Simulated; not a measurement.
Task: P (black phosphorus, Cmce) is relaxed with DFT-LDA with PAW potentials. What lattice parameters of the conventional cell result?

Result: a = 3.311 Å, b = 10.172 Å, c = 4.120 Å.

Task: Give the free coordinates with the occupied sites.

Result: In one choice of origin and axes:

```csv
atom,site,symmetry,x,y,z
P,8f,m..,0.0000,0.3935,0.4292
```

Task: Is it a metal or does it have a gap at this level?

Result: No gap at this level.

Measured, for comparison: gap (eV) 0.35 [temperature not stated; as given in arXiv:1807.05623] against 0.00. The calculation is for a static lattice.

Symmetry was held in the LDA relaxation. A crystal of weakly bound layers computed without a dispersion correction: the cell and the soft elastic constants depend strongly on that.

Potentials: the later of the program's two PAW sets.
